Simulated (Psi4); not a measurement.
**NF3 (SMILES FN(F)F): TPSSh/cc-pVTZ**

What is the vertical ionisation energy of NF3 at TPSSh/cc-pVTZ? 

Program for the calculation: Psi4 1.11.

**Experimental background.**

From NIST CCCBDB, for the gas: dipole moment 0.23 D.

How close the calculation comes is told below.

## 1. Starting point

NF3 has 4 atoms, charge 0, and is taken as a singlet. As SMILES, `FN(F)F`. The shape is that of a PBE0-D4/def2-TZVP optimisation.

Bond lengths: F1–N2 1.360 Å, N2–F3 1.360 Å, N2–F4 1.360 Å. Angles: F1–N2–F3 102.1°, F1–N2–F4 102.1°, F3–N2–F4 102.1°.

## 2. A single-point energy at TPSSh/cc-pVTZ

File run_ase.py:

```python
import numpy as np
from ase.calculators.psi4 import Psi4
from ase import Atoms

a = Atoms(['F', 'N', 'F', 'F'], positions=[
    [0.614010, 0.000340, 1.066930],
    [0.353420, -0.074150, -0.266250],
    [-0.636280, -1.006490, -0.312240],
    [-0.331150, 1.080310, -0.488440],
])
calc = Psi4(atoms=a, method='tpssh', basis='cc-pVTZ', memory='2200MB', num_threads=1, charge=0, multiplicity=1, label='calc')
calc.psi4.set_options({'puream': True, 'e_convergence': 1e-09, 'd_convergence': 1e-08, 'scf_type': 'pk', 'dft_radial_points': 99, 'dft_spherical_points': 590})
a.calc = calc

print(f'energy: {a.get_potential_energy():.6f} eV')
```

Command:

```bash
$ python run_ase.py
```

calc.dat (excerpt; [...] marks lines left out):

```text
[...]
  Running in c1 symmetry.
[...]
  Nuclear repulsion =  134.276059580442933
[...]
  Multiplicity = 1
[...]
  Nalpha       = 17
  Nbeta        = 17
[...]
    Number of basis functions: 120
[...]
   @RKS iter   1:  -354.15618745765056   -1.88256e-01   4.11776e-03 DIIS/ADIIS
[...]
   @RKS iter  10:  -354.21847057034142   -1.08571e-11   2.62172e-09 DIIS
[...]
    Orbital Energies [Eh]
    ---------------------
    Doubly Occupied:
       1A    -24.671296     2A    -24.671289     3A    -24.671278
       4A    -14.539204     5A     -1.355618     6A     -1.224891
       7A     -1.224879     8A     -0.803945     9A     -0.614048
      10A     -0.614044    11A     -0.563878    12A     -0.469638
      13A     -0.469634    14A     -0.424096    15A     -0.424092
      16A     -0.408504    17A     -0.334496
[...]
  @RKS Final Energy:  -354.21847057034142
   => Energetics <=
    Nuclear Repulsion Energy =            134.2760595804429329
    One-Electron Energy =                -758.4424722759870292
    Two-Electron Energy =                 304.4485280899135091
    DFT Exchange-Correlation Energy =     -34.5005859647108579
    Empirical Dispersion Energy =           0.0000000000000000
    VV10 Nonlocal Energy =                  0.0000000000000000
    Total Energy =                       -354.2184705703414238
[...]
 Multipole Moments:
 ------------------------------------------------------------------------------------
     Multipole            Electronic (a.u.)      Nuclear  (a.u.)        Total (a.u.)
 ------------------------------------------------------------------------------------
 L = 1.  Multiply by 2.5417464519 to convert [e a0] to [Debye]
 Dipole X            :         -0.2310550            0.2619290            0.0308740
 Dipole Y            :          0.0485454           -0.0549564           -0.0064110
 Dipole Z            :          0.1740789           -0.1973249           -0.0232460
 Magnitude           :                                                    0.0391750
[...]
```

Standard output:

```text
energy: -9638.775540 eV
```

Wall time 20 s (1 thread of Intel Xeon 6975P-C (Granite Rapids), shared host); peak memory 0.8 GiB.

## 3. The doublet cation: energy and gradient at UTPSSh/cc-pVTZ

File f3n.py:

```python
import psi4

psi4.set_memory('2200 MB')
psi4.set_num_threads(1)
psi4.core.set_output_file('output.dat', False)

mol = psi4.geometry("""
1 2
F      0.614010     0.000340     1.066930
N      0.353420    -0.074150    -0.266250
F     -0.636280    -1.006490    -0.312240
F     -0.331150     1.080310    -0.488440
symmetry c1
""")

psi4.set_options({
    'reference': 'uks',
    'puream': True,
    'e_convergence': 1e-09,
    'd_convergence': 1e-08,
    'scf_type': 'pk',
    'dft_radial_points': 99,
    'dft_spherical_points': 590,
    'maxiter': 100,
})

e_tot, wfn = psi4.gradient("tpssh/cc-pVTZ", return_wfn=True)
psi4.oeprop(wfn, "DIPOLE", "MULLIKEN_CHARGES", "WIBERG_LOWDIN_INDICES")
print('gradient / Eh bohr^-1')
print(e_tot.np.round(6))
print(f'energy = {wfn.energy():.10f} Eh')
```

Command:

```bash
$ python f3n.py
```

output.dat (excerpt; [...] marks lines left out):

```text
[...]
  Running in c1 symmetry.
[...]
  Nuclear repulsion =  134.276059580442933
[...]
  Multiplicity = 2
[...]
  Nalpha       = 17
  Nbeta        = 16
[...]
    Number of basis functions: 120
[...]
   @UKS iter   1:  -353.62534753169001    3.42584e-01   4.75131e-03 ADIIS/DIIS
[...]
   @UKS iter  13:  -353.73929229780225   -1.14824e-11   4.37971e-09 DIIS
[...]
   @S^2 Observed:                7.568619216E-01
[...]
  @UKS Final Energy:  -353.73929229780225
   => Energetics <=
    Nuclear Repulsion Energy =            134.2760595804429329
    One-Electron Energy =                -746.4449798745574753
    Two-Electron Energy =                 292.4856030303967600
    DFT Exchange-Correlation Energy =     -34.0559750340844758
    Empirical Dispersion Energy =           0.0000000000000000
    VV10 Nonlocal Energy =                  0.0000000000000000
    Total Energy =                       -353.7392922978022511
[...]
  -Total Gradient:
     Atom            X                  Y                   Z
    ------   -----------------  -----------------  -----------------
       1       -0.033706169595     0.007706646418     0.032856808480
       2        0.111879683841    -0.023469465232    -0.084282896505
       3       -0.039840102709     0.002827978391     0.026127663073
       4       -0.038309945388     0.012987921231     0.025268774916
[...]
 Multipole Moments:
 ------------------------------------------------------------------------------------
     Multipole            Electronic (a.u.)      Nuclear  (a.u.)        Total (a.u.)
 ------------------------------------------------------------------------------------
 L = 1.  Multiply by 2.5417464519 to convert [e a0] to [Debye]
 Dipole X            :          0.0211153            0.2619290            0.2830442
 Dipole Y            :         -0.0043971           -0.0549564           -0.0593534
 Dipole Z            :         -0.0158994           -0.1973249           -0.2132243
 Magnitude           :                                                    0.3593069
[...]
```

Standard output:

```text
gradient / Eh bohr^-1
[[-0.033706  0.007707  0.032857]
 [ 0.11188  -0.023469 -0.084283]
 [-0.03984   0.002828  0.026128]
 [-0.03831   0.012988  0.025269]]
energy = -353.7392922978 Eh
```

It took 49 s on 1 thread of Intel Xeon 6975P-C (Granite Rapids), shared host; peak memory 0.79 GiB.

## 4. Summary of results

Level: TPSSh/cc-pVTZ.

| quantity | value |
| --- | --- |
| singlet NF3: total energy | -354.21847 Eh |
| singlet NF3: dipole moment | 0.10 D |
| singlet NF3: HOMO energy | -9.10 eV |
| singlet NF3: LUMO energy | 0.32 eV |
| singlet NF3: HOMO–LUMO gap | 9.42 eV |
| doublet cation: total energy | -353.73929 Eh |
| doublet cation: HOMO energy (highest over α and β) | -19.99 eV |
| doublet cation: LUMO energy (lowest over α and β) | -16.92 eV |
| doublet cation: ⟨S²⟩ | 0.757 |
| doublet cation: largest force on an atom | 7.303 eV/Å |
| vertical ionisation energy (to the doublet cation) | 13.039 eV |

In words: Removing an electron at fixed nuclei costs 13.04 eV (1258 kJ/mol). The negative HOMO energy of the first species, 9.10 eV, lies 3.94 eV below that difference. At TPSSh/cc-pVTZ: Experiment gives 0.23 D for the dipole moment (NIST CCCBDB), so the computed value is 0.13 D (57 %) too low. Mulliken charges (doublet cation) run from +0.13 on F1 to +0.62 on N2.
